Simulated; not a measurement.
**Question.** NiO (rock salt, space group No. 225) is relaxed with the unnamed program at the HSE06 level (PAW). What lattice parameters of the conventional cell result?

**Answer.** a = 4.176 Å.

These are the values of the symmetrised cell.

**Question.** Is it a metal or does it have a gap at this level?

**Answer.** A gap of 4.51 eV, indirect.

Measured, for comparison: gap (eV) 3.70 [optical gap; temperature not stated; as given in Peitao Liu, Cesare Franchini, Martijn Marsman et al., Journal of Physics Condensed Matter (2019), arXiv:1902.05025] against 4.51. The calculation is for a static lattice.

Space group Fm-3m (rock salt). Symmetry was held in the HSE06 relaxation, as lowered by the spin order. Spin order of the final state: antiferromagnetic, chosen from 3 collinear starts compared on coarse meshes with r²SCAN (ties went to the first, and starts can fall back to one state), not a proven ground state. Textbook magnetic order: antiferromagnetic. Other orbital occupations within this spin state were not tried. The hybrid was solved on a coarse mesh, the path and, where they were found, the r²SCAN edge points; its band edges are the extreme levels among these.

Potentials: the earlier of the program's two PAW sets. The files were generated under PBE; for other functionals the program regenerates the frozen cores, and for LDA and PBEsol the local potential too.
